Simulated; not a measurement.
**Ca, first-principles data**

Ca:
Space group Fm-3m (No. 225); a = 5.336 Å, b = 5.336 Å, c = 5.336 Å, α = 90.00°, β = 90.00°, γ = 90.00°

```tsv
atom	site	symmetry	x	y	z
Ca	4a	m-3m	0.0000	0.0000	0.0000
```
(The calculation used a cell of 1 atom; values per cell refer to that cell.)

Space group Fm-3m (No. 225), fcc (Cu type); conventional cell a = b = c = 5.336 Å, α = β = γ = 90.00°.

Method: LDA in a plane-wave PAW code. Structure relaxed to zero pressure with the same functional. Other levels are named where they apply.

### Cell and energy

- Volume per atom: 37.98 Å³
- Density: 1.75 g/cm³

### Electronic structure

- Electronic character = metallic (no gap)
- Density of states at the Fermi level = 1.4 states/eV per atom (mean over ±0.08 eV)

### Mechanics

- Bulk modulus (Birch–Murnaghan fit) = 19.1 GPa
- Pressure derivative B′ = 3.1
- Elastic constants (relaxed ions, GPa) = C11 = 24.5, C12 = 17.2, C44 = 16.4
- Mechanical stability = stable (all eigenvalues of C positive)
- Hill bulk and shear moduli = 19.6 and 9.1 GPa
- Young's modulus = 23.6 GPa
- Poisson's ratio = 0.30
- Debye temperature from the elastic constants = 225 K

Measured values beside these (the calculation is for a static lattice, so differences also hold thermal and zero-point effects unless the basis says static lattice):

| quantity | measured | LDA | basis and source |
|---|---|---|---|
| a (Å) | 5.553 | 5.336 | static lattice; 0 K; as given in Gábor I. Csonka, John P. Perdew, Adrienn Ruzsinszky et al., Physical Review B (2009), arXiv:0903.4037 |
| B₀ (GPa) | 18.6 | 19.1 | static lattice; 0 K; corrected for temperature and zero-point phonon effects; sources disagree; as given in H. Levämäki, M. P. J. Punkkinen, K. Kokko et al., Physical Review B (2014), arXiv:1402.3671 |
| C44 (GPa) | 16.0 | 16.4 | temperature not stated; as given in Travis E. Jones, Mark E. Eberhart, Dennis P. Clougherty, Physical Review Letters (2010), arXiv:1012.0803 |

The cell was relaxed with LDA under the symmetry of its start. As this level gives no gap, shear constants depend on the k-mesh and smearing (Fermi–Dirac, 0.1 eV here).

Potentials: the earlier of the program's two PAW sets. The files were generated under PBE; for other functionals the program regenerates the frozen cores, and for LDA and PBEsol the local potential too.
